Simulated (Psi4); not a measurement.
# HCN (hydrogen cyanide): TPSS/cc-pVTZ

What is the vertical singlet–triplet gap of HCN (hydrogen cyanide) at TPSS/cc-pVTZ? 

The results are computed with Psi4 1.11.

1 further run of the same task is left out (set aside as unsound or not needed).

**Experimental background.**

NIST CCCBDB quotes, for the gas: dipole moment 2.98 D.

The results are compared with them further down.

## Step 1: The system as given

HCN: 3 atoms, total charge 0, spin state singlet. As SMILES, `C#N`. Geometry: relaxed at PBE0-D4/def2-TZVP.

Bond lengths: C1–N2 1.146 Å, C1–H3 1.069 Å. Angles: N2–C1–H3 180.0°.

## Step 2: A single-point energy at TPSS/cc-pVTZ

The input, chn.py:

```python
import psi4

psi4.set_memory(1600000000)
psi4.set_num_threads(1)
psi4.core.set_output_file('run.log', False)

molecule = psi4.geometry("""
C     -0.005600    -0.024400    -0.005600
N      0.252000     1.061000     0.255200
H     -0.246400    -1.036600    -0.249500
symmetry c1
no_reorient
no_com
""")

options = {'basis': 'cc-pVTZ', 'puream': True, 'e_convergence': 1e-09, 'd_convergence': 1e-08, 'scf_type': 'pk', 'dft_radial_points': 99, 'dft_spherical_points': 590}
psi4.set_options(options)

e_tot, wfn = psi4.energy('tpss', molecule=molecule, return_wfn=True)
psi4.oeprop(wfn, 'LOWDIN_CHARGES', 'DIPOLE', 'WIBERG_LOWDIN_INDICES')
print('E =', round(e_tot, 9))
```

The run is started by

```
python chn.py
```

run.log:

```text
[...]
  Running in c1 symmetry.
[...]
  Nuclear repulsion =   24.044168574042335
[...]
  Multiplicity = 1
[...]
  Nalpha       = 7
  Nbeta        = 7
[...]
    Number of basis functions: 74
[...]
   @RKS iter   1:   -93.29894879864888   -3.48760e-01   8.50323e-03 DIIS/ADIIS
[...]
   @RKS iter  10:   -93.47326897265179   -1.59162e-12   2.29423e-09 DIIS
[...]
    Orbital Energies [Eh]
    ---------------------
    Doubly Occupied:
       1A    -14.122203     2A    -10.037859     3A     -0.862256
       4A     -0.566341     5A     -0.339198     6A     -0.331368
       7A     -0.331368
[...]
  @RKS Final Energy:   -93.47326897265179
   => Energetics <=
    Nuclear Repulsion Energy =             24.0441685740423345
    One-Electron Energy =                -173.1862821994108117
    Two-Electron Energy =                  68.3051529925419061
    DFT Exchange-Correlation Energy =     -12.6363083398252396
    Empirical Dispersion Energy =           0.0000000000000000
    VV10 Nonlocal Energy =                  0.0000000000000000
    Total Energy =                        -93.4732689726517947
[...]
 Multipole Moments:
 ------------------------------------------------------------------------------------
     Multipole            Electronic (a.u.)      Nuclear  (a.u.)        Total (a.u.)
 ------------------------------------------------------------------------------------
 L = 1.  Multiply by 2.5417464519 to convert [e a0] to [Debye]
 Dipole X            :         -3.0622003            2.8043536           -0.2578468
 Dipole Y            :        -12.8847181           11.7994499           -1.0852682
 Dipole Z            :         -3.1019279            2.8408253           -0.2611026
 Magnitude           :                                                    1.1456293
[...]
```

On the terminal:

```text
E = -93.473268973
```

It took 27 s on 1 thread of Intel Xeon Platinum 8259CL at 2.50GHz (Skylake/Cascade Lake), shared host; peak memory 1.2 GiB.

## Step 3: The triplet: energy and forces at UTPSS/cc-pVTZ

The input, job.inp:

```
memory 1.6 GB

molecule mol {
  0 3
  C     -0.005600    -0.024400    -0.005600
  N      0.252000     1.061000     0.255200
  H     -0.246400    -1.036600    -0.249500
  symmetry c1
}

set {
  reference uks
  puream true
  e_convergence 1e-09
  d_convergence 1e-08
  scf_type pk
  dft_radial_points 99
  dft_spherical_points 590
  maxiter 100
}

e_tot, wfn = gradient("tpss/cc-pVTZ", return_wfn=True)
oeprop(wfn, "MULLIKEN_CHARGES", "DIPOLE", "WIBERG_LOWDIN_INDICES")
print_variables()
```

The run is started by

```
psi4 -n 1 job.inp job.out
```

job.out, shortened:

```text
[...]
  Running in c1 symmetry.
[...]
  Nuclear repulsion =   24.044168574042338
[...]
  Multiplicity = 3
[...]
  Nalpha       = 8
  Nbeta        = 6
[...]
    Number of basis functions: 74
[...]
   @UKS iter   1:   -93.09380155024448   -1.43613e-01   7.33118e-03 DIIS/ADIIS
[...]
   @UKS iter  12:   -93.22668469149158   -8.49809e-12   4.19485e-09 DIIS
[...]
   @S^2 Observed:                2.007499260E+00
[...]
  @UKS Final Energy:   -93.22668469149158
   => Energetics <=
    Nuclear Repulsion Energy =             24.0441685740423381
    One-Electron Energy =                -172.6606421718561251
    Two-Electron Energy =                  68.0913572604802795
    DFT Exchange-Correlation Energy =     -12.7015683541580895
    Empirical Dispersion Energy =           0.0000000000000000
    VV10 Nonlocal Energy =                  0.0000000000000000
    Total Energy =                        -93.2266846914915845
[...]
  -Total Gradient:
     Atom            X                  Y                   Z
    ------   -----------------  -----------------  -----------------
       1       -0.105692192242     0.314957739916    -0.000000000001
       2        0.104994968432    -0.312508650837     0.000000000001
       3        0.000697840139    -0.002451055508     0.000000000001
[...]
 Multipole Moments:
 ------------------------------------------------------------------------------------
     Multipole            Electronic (a.u.)      Nuclear  (a.u.)        Total (a.u.)
 ------------------------------------------------------------------------------------
 L = 1.  Multiply by 2.5417464519 to convert [e a0] to [Debye]
 Dipole X            :         -0.2067485            0.4862543            0.2795058
 Dipole Y            :          0.6137140           -1.4432382           -0.8295242
 Dipole Z            :         -0.0000000            0.0000000           -0.0000000
 Magnitude           :                                                    0.8753479
[...]
  Mulliken Charges: (a.u.)
   Center  Symbol    Alpha    Beta     Spin     Total
       1     C     3.58581  2.52903  1.05678 -0.11484
       2     N     3.98504  3.03138  0.95366 -0.01642
       3     H     0.42915  0.43960 -0.01044  0.13125
   Total alpha =  8.00000, Total beta =  6.00000, Total charge =  0.00000
  Wiberg Bond Indices using Orthogonal Lowdin Orbitals:
  Total Bond Index:
  Irrep: 1 Size: 3 x 3
[...]
```

It took 59 s on 1 thread of Intel Xeon Platinum 8259CL at 2.50GHz (Skylake/Cascade Lake), shared host; peak memory 1.2 GiB.

## Step 4: What came out

At TPSS/cc-pVTZ:

| quantity | value |
| --- | --- |
| singlet: total energy | -93.47327 Eh |
| singlet: dipole moment | 2.91 D |
| singlet: HOMO energy | -9.02 eV |
| singlet: LUMO energy | -0.56 eV |
| singlet: HOMO–LUMO gap | 8.46 eV |
| triplet: total energy | -93.22668 Eh |
| triplet: dipole moment | 2.22 D |
| triplet: HOMO energy (highest over α and β) | -2.53 eV |
| triplet: ⟨S²⟩ | 2.007 |
| triplet: largest force on an atom | 17.083 eV/Å |
| vertical energy of the triplet above the singlet | 6.710 eV |

At this shape the triplet lies 6.71 eV (155 kcal/mol) above the singlet. At TPSS/cc-pVTZ: The measured dipole moment is 2.98 D (NIST CCCBDB); the computed value is 0.07 D (2.3 %) too low.
